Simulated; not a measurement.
**AlPH₄ (singlet): PBE, r2SCAN, PBE0, B3LYP, wB97M-V, B2PLYP, RPA-PBE over vertical spin and charge gaps, cc-pVDZ**

How well do these functionals follow the top wave-function level for AlPH₄ (singlet) over vertical spin and charge gaps?

The runs use an electronic-structure code, Gaussian basis; cc-pVDZ, all electrons in the functionals, frozen cores in the correlation of double hybrids and RPA.

Plan: PBE, r2SCAN, PBE0, B3LYP, wB97M-V, B2PLYP, RPA-PBE, at charge 0, singlet; charge 0, triplet; charge 1, doublet.

6 further runs of the same task are left out: 3 for a known fault of the program, 3 set aside as unsound or not needed.

### 1 The geometry

The geometry is a PBE0/def2-TZVP stationary point (not a proven minimum).

6 atoms, charge 0, spin multiplicity 1.

Atoms are counted from 1 here; the program's logs count them from 0.

Bond lengths: Al1–P2 2.322 Å, Al1–H3 1.586 Å, Al1–H4 1.586 Å, P2–H5 1.420 Å, P2–H6 1.420 Å. Angles: P2–Al1–H3 119.4°, P2–Al1–H4 119.4°, H3–Al1–H4 120.9°, Al1–P2–H5 94.0°, Al1–P2–H6 94.0°, H5–P2–H6 95.1°.

No dispersion term is added; wB97M-V holds VV10 nonlocal correlation. B3LYP takes the VWN-RPA correlation.

The geometry shown and the zero of energy belong to the point charge 0, singlet. The yardstick, UCCSDT(Q), and other wave-function levels (R restricted, U unrestricted, valence and pair active spaces) come from earlier runs.

### 2 PBE, charge 0, singlet

Input file in.yaml:

```yaml
crystal:
  periodic: [false, false, false]
  atoms:
    - {symbol: Al, position_ang: [-0.037782, 0.000000, 1.213636]}
    - {symbol: P, position_ang: [0.089997, 0.000000, -1.105232]}
    - {symbol: H, position_ang: [-0.021055, -1.380168, 1.995550]}
    - {symbol: H, position_ang: [-0.021055, 1.380168, 1.995550]}
    - {symbol: H, position_ang: [-0.856043, -1.048281, -1.257693]}
    - {symbol: H, position_ang: [-0.856043, 1.048281, -1.257693]}
basis:
  gaussian: {orbitals: cc-pVDZ}
hamiltonian: {xc: {name: PBE}}
output: {orbitals: {seedname: orbitals}}
```

Run with:

```bash
> dft run in.yaml --threads 1 --pin off --events-out ev --progress --plain --max-ram 2816MiB --backend cpu
```

Log:

```text
Functional definition: PBE
  name "PBE"
  cite "Perdew, Burke & Ernzerhof, Phys. Rev. Lett. 77, 3865 (1996) doi:10.1103/PhysRevLett.77.3865"
  parent pbe
  parameter kappa = 0.804
  parameter beta = 0.06672455060314922
  exchange = pbe_x(kappa = kappa, mu = beta*pi^2/3)
  correlation = pbe_c(beta = beta)
747 factors; their error is unknown
mean field evaluation 1: about -15940.6217 eV, gradient 1.8e1 eV
mean field evaluation 2: about -15941.0177 eV, gradient 1.6e1 eV
mean field evaluation 4: about -15942.0030 eV, gradient 7.1e-1 eV
mean field evaluation 8: about -15941.9718 eV, gradient 6.5e-2 eV
mean field -15941.97180479 eV, -585.8566579694 hartree, gradient 7.1e-5 eV, S^2 0.000000; 0 other end points of the search recorded, 0 dependent functions left out
reference -15941.97184328 eV, -585.8566593839 hartree; 16, 16 occupied and 40, 40 virtual orbitals, 747 factors
Total energy: -15941.97184328 eV, -585.8566593839 hartree
```

It took 0.82 s on 1 thread of AMD EPYC 7R13, shared host.

### 3 PBE, charge 0, triplet

Edit in.yaml of step 2 so:

```diff
@@ -11,2 +11,3 @@
   gaussian: {orbitals: cc-pVDZ}
+magnetization: {spin_polarized: true, initial_magnetization: 2}
 hamiltonian: {xc: {name: PBE}}
```

Launched as before.

Log (excerpt; [...] marks lines left out):

```text
Functional definition: PBE
  name "PBE"
  cite "Perdew, Burke & Ernzerhof, Phys. Rev. Lett. 77, 3865 (1996) doi:10.1103/PhysRevLett.77.3865"
  parent pbe
[...]
747 factors; their error is unknown
[...]
mean field -15938.16977091 eV, -585.7169358013 hartree, gradient 1.1e-5 eV, S^2 2.004610; 9 other end points of the search recorded, 0 dependent functions left out
reference -15938.16981336 eV, -585.7169373613 hartree; 17, 15 occupied and 39, 41 virtual orbitals, 747 factors
Total energy: -15938.16981336 eV, -585.7169373613 hartree
```

It took 7.5 s on 1 thread of AMD EPYC 7R13, shared host.

From the report: ⟨S²⟩ of the determinant 2.005 (pure triplet: 2.00).

From charge 0, singlet: +87.7 kcal/mol.

### 4 PBE, charge 1, doublet

Edit in.yaml of step 3 so:

```diff
@@ -11,3 +11,4 @@
   gaussian: {orbitals: cc-pVDZ}
-magnetization: {spin_polarized: true, initial_magnetization: 2}
+total_charge: 1
+magnetization: {spin_polarized: true, initial_magnetization: 1}
 hamiltonian: {xc: {name: PBE}}
```

The command is unchanged.

Log:

```text
Functional definition: PBE
  name "PBE"
  cite "Perdew, Burke & Ernzerhof, Phys. Rev. Lett. 77, 3865 (1996) doi:10.1103/PhysRevLett.77.3865"
  parent pbe
  parameter kappa = 0.804
  parameter beta = 0.06672455060314922
  exchange = pbe_x(kappa = kappa, mu = beta*pi^2/3)
  correlation = pbe_c(beta = beta)
747 factors; their error is unknown
mean field evaluation 1: about -15931.0102 eV, gradient 1.4e1 eV
mean field evaluation 2: about -15931.9579 eV, gradient 9.3e0 eV
mean field evaluation 4: about -15932.6872 eV, gradient 1.1e0 eV
mean field evaluation 8: about -15932.6638 eV, gradient 8.9e-2 eV
mean field evaluation 16: about -15932.6639 eV, gradient 1.7e-5 eV
mean field evaluation 32: about -15931.3739 eV, gradient 1.1e0 eV
mean field -15932.66391305 eV, -585.5145992570 hartree, gradient 1.7e-5 eV, S^2 0.754168; 4 other end points of the search recorded, 0 dependent functions left out
reference -15932.66395313 eV, -585.5146007301 hartree; 16, 15 occupied and 40, 41 virtual orbitals, 747 factors
Total energy: -15932.66395313 eV, -585.5146007301 hartree
```

Wall time 3.1 s (1 thread of AMD EPYC 7R13, shared host).

From the report: ⟨S²⟩ of the determinant 0.754 (pure doublet: 0.75).

From charge 0, singlet: +214.6 kcal/mol.

### 5 r2SCAN, charge 0, singlet

Edit in.yaml of step 4 so:

```diff
@@ -11,5 +11,2 @@
   gaussian: {orbitals: cc-pVDZ}
-total_charge: 1
-magnetization: {spin_polarized: true, initial_magnetization: 1}
-hamiltonian: {xc: {name: PBE}}
-output: {orbitals: {seedname: orbitals}}
+hamiltonian: {xc: {name: r2SCAN}}
```

Launched as before.

Log:

```text
Functional definition: r2SCAN
  name "r2SCAN"
  cite "Furness, Kaplan, Ning, Perdew & Sun, J. Phys. Chem. Lett. 11, 8208 (2020) doi:10.1021/acs.jpclett.0c02405"
  cite "Furness, Kaplan, Ning, Perdew & Sun, J. Phys. Chem. Lett. 11, 9248 (2020) doi:10.1021/acs.jpclett.0c03077"
  parent r2scan
  parameter k0 = 0.174
  parameter k1 = 0.065
  parameter a1 = 4.9479
  exchange = r2scan_x(k0 = k0, k1 = k1, a1 = a1)
  correlation = r2scan_c
747 factors; their error is unknown
mean field evaluation 1: about -15947.9332 eV, gradient 1.5e1 eV
mean field evaluation 2: about -15948.3360 eV, gradient 1.2e1 eV
mean field evaluation 4: about -15948.8553 eV, gradient 5.2e-1 eV
mean field evaluation 8: about -15948.8228 eV, gradient 4.6e-3 eV
mean field -15948.82282538 eV, -586.1084283324 hartree, gradient 5.1e-5 eV, S^2 0.000000; 0 other end points of the search recorded, 0 dependent functions left out
reference -15948.82283711 eV, -586.1084287635 hartree; 16, 16 occupied and 40, 40 virtual orbitals, 747 factors
Total energy: -15948.82283711 eV, -586.1084287635 hartree
```

Run time: 1.4 s. Hardware: 1 thread of AMD EPYC 7R13, shared host.

### 6 r2SCAN, charge 0, triplet

Edit in.yaml of step 5 so:

```diff
@@ -11,2 +11,3 @@
   gaussian: {orbitals: cc-pVDZ}
+magnetization: {spin_polarized: true, initial_magnetization: 2}
 hamiltonian: {xc: {name: r2SCAN}}
```

Launched as before.

Log (excerpt; [...] marks lines left out):

```text
Functional definition: r2SCAN
  name "r2SCAN"
  cite "Furness, Kaplan, Ning, Perdew & Sun, J. Phys. Chem. Lett. 11, 8208 (2020) doi:10.1021/acs.jpclett.0c02405"
  cite "Furness, Kaplan, Ning, Perdew & Sun, J. Phys. Chem. Lett. 11, 9248 (2020) doi:10.1021/acs.jpclett.0c03077"
  parent r2scan
[...]
747 factors; their error is unknown
[...]
mean field -15945.00497676 eV, -585.9681249834 hartree, gradient 2.4e-5 eV, S^2 2.010133; 11 other end points of the search recorded, 0 dependent functions left out
reference -15945.00499207 eV, -585.9681255459 hartree; 17, 15 occupied and 39, 41 virtual orbitals, 747 factors
Total energy: -15945.00499207 eV, -585.9681255459 hartree
```

Wall time 19 s (1 thread of AMD EPYC 7R13, shared host).

From the report: ⟨S²⟩ of the determinant 2.010 (pure triplet: 2.00).

From charge 0, singlet: +88.0 kcal/mol.

### 7 r2SCAN, charge 1, doublet

Edit in.yaml of step 6 so:

```diff
@@ -11,3 +11,5 @@
   gaussian: {orbitals: cc-pVDZ}
-magnetization: {spin_polarized: true, initial_magnetization: 2}
+total_charge: 1
+magnetization: {spin_polarized: true, initial_magnetization: 1}
 hamiltonian: {xc: {name: r2SCAN}}
+output: {forces: true}
```

Launched as before.

Log (excerpt; [...] marks lines left out):

```text
Functional definition: r2SCAN
  name "r2SCAN"
  cite "Furness, Kaplan, Ning, Perdew & Sun, J. Phys. Chem. Lett. 11, 8208 (2020) doi:10.1021/acs.jpclett.0c02405"
  cite "Furness, Kaplan, Ning, Perdew & Sun, J. Phys. Chem. Lett. 11, 9248 (2020) doi:10.1021/acs.jpclett.0c03077"
  parent r2scan
[...]
747 factors; their error is unknown
[...]
mean field -15939.45085880 eV, -585.7640149130 hartree, gradient 3.9e-5 eV, S^2 0.758744; 4 other end points of the search recorded, 0 dependent functions left out
[...]
reference -15939.45087297 eV, -585.7640154336 hartree; 16, 15 occupied and 40, 41 virtual orbitals, 747 factors
Total energy: -15939.45087297 eV, -585.7640154336 hartree
Atom 0 at    -0.037782     0.000000     1.213636 Å, force     0.651196     0.000000     2.340288 eV/Å
Atom 1 at     0.089997     0.000000    -1.105232 Å, force    -0.354950     0.000000    -0.333270 eV/Å
Atom 2 at    -0.021055    -1.380168     1.995550 Å, force    -0.124203    -0.245111    -0.510546 eV/Å
Atom 3 at    -0.021055     1.380168     1.995550 Å, force    -0.124203     0.245111    -0.510546 eV/Å
Atom 4 at    -0.856043    -1.048281    -1.257693 Å, force    -0.023920    -0.278958    -0.492963 eV/Å
Atom 5 at    -0.856043     1.048281    -1.257693 Å, force    -0.023920     0.278958    -0.492963 eV/Å
Dipole moment:    -0.141597     0.000000    -0.202830 e Å
```

It took 8.5 s on 1 thread of AMD EPYC 7R13, shared host.

From the report: ⟨S²⟩ of the determinant 0.759 (pure doublet: 0.75).

From charge 0, singlet: +216.1 kcal/mol.

### 8 PBE0, charge 0, singlet

Edit in.yaml of step 7 so:

```diff
@@ -11,5 +11,3 @@
   gaussian: {orbitals: cc-pVDZ}
-total_charge: 1
-magnetization: {spin_polarized: true, initial_magnetization: 1}
-hamiltonian: {xc: {name: r2SCAN}}
-output: {forces: true}
+hamiltonian: {xc: {name: PBE0}}
+output: {orbitals: {seedname: orbitals}}
```

The command is unchanged.

Log:

```text
Functional definition: PBE0
  name "PBE0"
  cite "Adamo & Barone, J. Chem. Phys. 110, 6158 (1999) doi:10.1063/1.478522"
  cite "Perdew, Burke & Ernzerhof, Phys. Rev. Lett. 77, 3865 (1996) doi:10.1103/PhysRevLett.77.3865"
  parent pbe
  parameter a = 0.25
  parameter kappa = 0.804
  parameter beta = 0.06672455060314922
  exchange = (1 - a)*pbe_x(kappa = kappa, mu = beta*pi^2/3) + a*exact_x
  correlation = pbe_c(beta = beta)
546 factors; integrals over basis functions are off by at most 1.2e-3 eV
mean field evaluation 1: about -15943.0727 eV, gradient 1.2e1 eV
mean field evaluation 2: about -15943.4154 eV, gradient 8.4e0 eV
mean field evaluation 4: about -15943.6540 eV, gradient 2.9e-1 eV
mean field evaluation 8: about -15943.6526 eV, gradient 6.1e-3 eV
mean field -15943.65259463 eV, -585.9184258567 hartree, gradient 3.6e-6 eV, S^2 0.000000; 0 other end points of the search recorded, 0 dependent functions left out
reference -15943.65262351 eV, -585.9184269181 hartree; 16, 16 occupied and 40, 40 virtual orbitals, 546 factors
Total energy: -15943.65262351 eV, -585.9184269181 hartree
```

Run time: 0.82 s. Hardware: 1 thread of AMD EPYC 7R13, shared host.

### 9 PBE0, charge 0, triplet

Edit in.yaml of step 8 so:

```diff
@@ -11,2 +11,3 @@
   gaussian: {orbitals: cc-pVDZ}
+magnetization: {spin_polarized: true, initial_magnetization: 2}
 hamiltonian: {xc: {name: PBE0}}
```

Same command.

Log:

```text
Functional definition: PBE0
  name "PBE0"
  cite "Adamo & Barone, J. Chem. Phys. 110, 6158 (1999) doi:10.1063/1.478522"
  cite "Perdew, Burke & Ernzerhof, Phys. Rev. Lett. 77, 3865 (1996) doi:10.1103/PhysRevLett.77.3865"
  parent pbe
  parameter a = 0.25
  parameter kappa = 0.804
  parameter beta = 0.06672455060314922
  exchange = (1 - a)*pbe_x(kappa = kappa, mu = beta*pi^2/3) + a*exact_x
  correlation = pbe_c(beta = beta)
546 factors; integrals over basis functions are off by at most 1.2e-3 eV
mean field evaluation 1: about -15938.6233 eV, gradient 9.2e0 eV
mean field evaluation 2: about -15934.3672 eV, gradient 2.0e1 eV
mean field evaluation 4: about -15939.5421 eV, gradient 2.2e0 eV
mean field evaluation 8: about -15939.6920 eV, gradient 2.0e-1 eV
mean field evaluation 16: about -15939.6931 eV, gradient 2.4e-3 eV
mean field -15939.69307656 eV, -585.7729162517 hartree, gradient 2.2e-5 eV, S^2 2.006872; 1 other end points of the search recorded, 0 dependent functions left out
reference -15939.69310850 eV, -585.7729174253 hartree; 17, 15 occupied and 39, 41 virtual orbitals, 546 factors
Total energy: -15939.69310850 eV, -585.7729174253 hartree
```

Run time: 2.4 s. Hardware: 1 thread of AMD EPYC 7R13, shared host.

From the report: ⟨S²⟩ of the determinant 2.007 (pure triplet: 2.00).

From charge 0, singlet: +91.3 kcal/mol.

### 10 PBE0, charge 1, doublet

Edit in.yaml of step 9 so:

```diff
@@ -11,4 +11,5 @@
   gaussian: {orbitals: cc-pVDZ}
-magnetization: {spin_polarized: true, initial_magnetization: 2}
+total_charge: 1
+magnetization: {spin_polarized: true, initial_magnetization: 1}
 hamiltonian: {xc: {name: PBE0}}
-output: {orbitals: {seedname: orbitals}}
+output: {forces: true, orbitals: {seedname: orbitals}}
```

The command is unchanged.

Log (excerpt; [...] marks lines left out):

```text
Functional definition: PBE0
  name "PBE0"
  cite "Adamo & Barone, J. Chem. Phys. 110, 6158 (1999) doi:10.1063/1.478522"
  cite "Perdew, Burke & Ernzerhof, Phys. Rev. Lett. 77, 3865 (1996) doi:10.1103/PhysRevLett.77.3865"
  parent pbe
[...]
546 factors; integrals over basis functions are off by at most 1.2e-3 eV
[...]
mean field -15934.24504927 eV, -585.5727049413 hartree, gradient 3.9e-5 eV, S^2 0.757202; 1 other end points of the search recorded, 0 dependent functions left out
[...]
reference -15934.24507922 eV, -585.5727060423 hartree; 16, 15 occupied and 40, 41 virtual orbitals, 546 factors
Total energy: -15934.24507922 eV, -585.5727060423 hartree
Atom 0 at    -0.037782     0.000000     1.213636 Å, force     0.669233    -0.000000     2.416732 eV/Å
Atom 1 at     0.089997     0.000000    -1.105232 Å, force    -0.409846     0.000000    -0.353319 eV/Å
Atom 2 at    -0.021055    -1.380168     1.995550 Å, force    -0.124216    -0.254563    -0.515012 eV/Å
Atom 3 at    -0.021055     1.380168     1.995550 Å, force    -0.124216     0.254563    -0.515012 eV/Å
Atom 4 at    -0.856043    -1.048281    -1.257693 Å, force    -0.005478    -0.292196    -0.516694 eV/Å
Atom 5 at    -0.856043     1.048281    -1.257693 Å, force    -0.005478     0.292196    -0.516694 eV/Å
Dipole moment:    -0.138652     0.000000    -0.229513 e Å
```

It took 2.5 s on 1 thread of AMD EPYC 7R13, shared host.

From the report: ⟨S²⟩ of the determinant 0.757 (pure doublet: 0.75).

From charge 0, singlet: +216.9 kcal/mol.

The fields below are evaluated on a grid from the run's orbitals.

Frontier orbitals at PBE0/cc-pVDZ (alpha spin), with the share of their density that lies nearest to each atom:

```tsv
orbital	energy (eV)	lies on
HOMO-1	-14.89	P2 39 %; H3, H4 about 18 % each; Al1 15 %
HOMO	-14.12	H3, H4 about 43 % each; Al1 12 %
LUMO	-7.19	Al1 58 %; H3, H4 about 12 % each; P2 9 %
```

ELF in a plane through or near 5 of the atoms.

Ten even steps from ' ' (0.00) to '@' (1.00):
```
                                                        
                                                        
              ..::::..                                  
          --##@@@@@@%%++..                              
        --%%@@@@@@@@@@%%--        ..--==--..            
      --%%@@@@@@@@@@@@@@**..    ::##@@@@@@##--          
      ++@@@@@@@@@@@@@@@@**::  ..**@@@@@@@@@@**::        
      --%%@@@@@@@@@@@@##++--::--##@@@@@@@@@@**::        
        ::++%%@@##::::::..::++++**##%%@@@@##--..        
            ::--..++%%##==..##**--::--**++--..          
            ::--..++%%##==..##**--::--**++--..          
        ::++%%@@##::..::..::++++**%%@@@@@@##--..        
      --%%@@@@@@@@@@@@%%++--::--##@@@@@@@@@@**::        
      ++@@@@@@@@@@@@@@@@**::  ..**@@@@@@@@@@**..        
      --%%@@@@@@@@@@@@@@**..    --##@@@@@@##--          
        --%%@@@@@@@@@@%%--        ..====--..            
          --##%%@@@@%%++..                              
              ..::....                                  
                                                        
                                                        
```
The map spans 8.7 Å across and 8.0 Å up, centred on the molecule. Atoms in the plane (x, y in Å): Al1 (-1.0, 0.0), H3 (-1.8, 1.4), H4 (-1.8, -1.4), H5 (1.6, 1.0), H6 (1.6, -1.0).

On the surface of density 0.002 e/bohr³ the electrostatic potential runs from 4.05 to 8.79 V.

The spin density lies nearest to P2 62 %; Al1 11 %; 4 H atoms about 7 % each.

### 11 B3LYP, charge 0, singlet

Edit in.yaml of step 10 so:

```diff
@@ -11,5 +11,2 @@
   gaussian: {orbitals: cc-pVDZ}
-total_charge: 1
-magnetization: {spin_polarized: true, initial_magnetization: 1}
-hamiltonian: {xc: {name: PBE0}}
-output: {forces: true, orbitals: {seedname: orbitals}}
+hamiltonian: {xc: {name: B3LYP}}
```

Same command.

Log (excerpt; [...] marks lines left out):

```text
Functional definition: B3LYP
  name "B3LYP"
  cite "Stephens, Devlin, Chabalowski & Frisch, J. Phys. Chem. 98, 11623 (1994) doi:10.1021/j100096a001"
  cite "Becke, Phys. Rev. A 38, 3098 (1988) doi:10.1103/PhysRevA.38.3098"
  cite "Lee, Yang & Parr, Phys. Rev. B 37, 785 (1988) doi:10.1103/PhysRevB.37.785"
  cite "Vosko, Wilk & Nusair, Can. J. Phys. 58, 1200 (1980) doi:10.1139/p80-159"
[...]
546 factors; integrals over basis functions are off by at most 1.2e-3 eV
[...]
mean field -15951.62235877 eV, -586.2113092869 hartree, gradient 4.6e-5 eV, S^2 0.000000; 0 other end points of the search recorded, 0 dependent functions left out
reference -15951.62259967 eV, -586.2113181398 hartree; 16, 16 occupied and 40, 40 virtual orbitals, 546 factors
Total energy: -15951.62259967 eV, -586.2113181398 hartree
```

Wall time 0.85 s (1 thread of AMD EPYC 7R13, shared host).

### 12 B3LYP, charge 0, triplet

Edit in.yaml of step 11 so:

```diff
@@ -11,2 +11,3 @@
   gaussian: {orbitals: cc-pVDZ}
+magnetization: {spin_polarized: true, initial_magnetization: 2}
 hamiltonian: {xc: {name: B3LYP}}
```

The command is unchanged.

Log (excerpt; [...] marks lines left out):

```text
Functional definition: B3LYP
  name "B3LYP"
  cite "Stephens, Devlin, Chabalowski & Frisch, J. Phys. Chem. 98, 11623 (1994) doi:10.1021/j100096a001"
  cite "Becke, Phys. Rev. A 38, 3098 (1988) doi:10.1103/PhysRevA.38.3098"
  cite "Lee, Yang & Parr, Phys. Rev. B 37, 785 (1988) doi:10.1103/PhysRevB.37.785"
  cite "Vosko, Wilk & Nusair, Can. J. Phys. 58, 1200 (1980) doi:10.1139/p80-159"
[...]
546 factors; integrals over basis functions are off by at most 1.2e-3 eV
[...]
mean field -15947.58148132 eV, -586.0628097796 hartree, gradient 1.9e-5 eV, S^2 2.004677; 4 other end points of the search recorded, 0 dependent functions left out
reference -15947.58172853 eV, -586.0628188642 hartree; 17, 15 occupied and 39, 41 virtual orbitals, 546 factors
Total energy: -15947.58172853 eV, -586.0628188642 hartree
```

Run time: 3.7 s. Hardware: 1 thread of AMD EPYC 7R13, shared host.

From the report: ⟨S²⟩ of the determinant 2.005 (pure triplet: 2.00).

From charge 0, singlet: +93.2 kcal/mol.

### 13 B3LYP, charge 1, doublet

Edit in.yaml of step 12 so:

```diff
@@ -11,3 +11,4 @@
   gaussian: {orbitals: cc-pVDZ}
-magnetization: {spin_polarized: true, initial_magnetization: 2}
+total_charge: 1
+magnetization: {spin_polarized: true, initial_magnetization: 1}
 hamiltonian: {xc: {name: B3LYP}}
```

Same command.

Log (excerpt; [...] marks lines left out):

```text
Functional definition: B3LYP
  name "B3LYP"
  cite "Stephens, Devlin, Chabalowski & Frisch, J. Phys. Chem. 98, 11623 (1994) doi:10.1021/j100096a001"
  cite "Becke, Phys. Rev. A 38, 3098 (1988) doi:10.1103/PhysRevA.38.3098"
  cite "Lee, Yang & Parr, Phys. Rev. B 37, 785 (1988) doi:10.1103/PhysRevB.37.785"
  cite "Vosko, Wilk & Nusair, Can. J. Phys. 58, 1200 (1980) doi:10.1139/p80-159"
[...]
546 factors; integrals over basis functions are off by at most 1.2e-3 eV
[...]
mean field -15942.21662407 eV, -585.8656549120 hartree, gradient 7.2e-6 eV, S^2 0.755557; 4 other end points of the search recorded, 0 dependent functions left out
reference -15942.21686594 eV, -585.8656638006 hartree; 16, 15 occupied and 40, 41 virtual orbitals, 546 factors
Total energy: -15942.21686594 eV, -585.8656638006 hartree
```

Run time: 4.2 s. Hardware: 1 thread of AMD EPYC 7R13, shared host.

From the report: ⟨S²⟩ of the determinant 0.756 (pure doublet: 0.75).

From charge 0, singlet: +216.9 kcal/mol.

### 14 wB97M-V, charge 0, singlet

Edit in.yaml of step 13 so:

```diff
@@ -11,4 +11,3 @@
   gaussian: {orbitals: cc-pVDZ}
-total_charge: 1
-magnetization: {spin_polarized: true, initial_magnetization: 1}
-hamiltonian: {xc: {name: B3LYP}}
+hamiltonian: {xc: {name: wB97M-V}}
+output: {orbitals: {seedname: orbitals}}
```

The command is unchanged.

Log (excerpt; [...] marks lines left out):

```text
Functional definition: wB97M-V
  name "wB97M-V"
  cite "Mardirossian & Head-Gordon, J. Chem. Phys. 144, 214110 (2016) doi:10.1063/1.4952647"
  cite "Becke, J. Chem. Phys. 107, 8554 (1997) doi:10.1063/1.475007"
  cite "Vydrov & Van Voorhis, J. Chem. Phys. 133, 244103 (2010) doi:10.1063/1.3521275"
  # Of w^i u^j: cxij and so on, Table III.
[...]
  gx(w, u) = 1 - cx + cx01*u + cx10*w
  gss(w, u) = css00 + css04*u^4 + css10*w + css20*w^2 + css43*w^4*u^3
  gos(w, u) = cos00 + cos10*w + (cos20 + cos21*u)*w^2 + (cos60 + cos61*u)*w^6
[...]
      + integral(e_c_pw_mod_opposite_spin*gos(b97_w_opposite, b97_u_opposite)) + vv10(b, c)
546 factors; integrals over basis functions are off by at most 1.2e-3 eV
198 factors; integrals over basis functions are off by at most 9.2e-6 eV
[...]
mean field -15948.92143667 eV, -586.1120522306 hartree, gradient 2.7e-5 eV, S^2 0.000000; 0 other end points of the search recorded, 0 dependent functions left out
reference -15948.92148349 eV, -586.1120539508 hartree; 16, 16 occupied and 40, 40 virtual orbitals, 546 factors
Total energy: -15948.92148349 eV, -586.1120539508 hartree
```

Run time: 3 s. Hardware: 1 thread of AMD EPYC 7R13, shared host.

(Continued in part 2 of 2.)
